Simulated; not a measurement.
In plane-wave PAW r²SCAN+D4, TiBr2 in the CdI2 type structure (P-3m1) relaxes to a = 3.508 Å, c = 6.660 Å. Br has 3 nearest neighbours from 2.62 Å (trigonal pyramidal); Ti has 6 nearest neighbours from 2.62 Å (octahedral). Its formation energy from the elements is -1193 meV/atom, with no fitted shifts.

Electronic character: metallic (no gap). Gap from r²SCAN+D4 with spin–orbit coupling: none (metallic).

The bulk modulus is 21.3 GPa. Bader charges are Br -0.73, Ti +1.47 e.

Measured, for comparison: ΔH_f (eV/atom) -1.40 [room temperature; 298 K; as given in Amanda Wang, Ryan Kingsbury, Matthew McDermott et al., Scientific Reports (2021), doi:10.1038/s41598-021-94550-5] against -1.19. The calculation is for a static lattice.

The workflow started from an entry of the Crystallography Open Database (COD). Its standing as an ambient phase is unchecked. Symmetry was held in the r²SCAN+D4 relaxation; its stability against distortions is not shown here. No spin polarisation was allowed. The volume lies over 15 % below that of the usual cell of this phase: another minimum, or an error of the functional. The references are the lowest solids computed at this level, not always the standard phases. Spin–orbit coupling is left out wherever it is not named.

Potentials: the later of the program's two PAW sets.
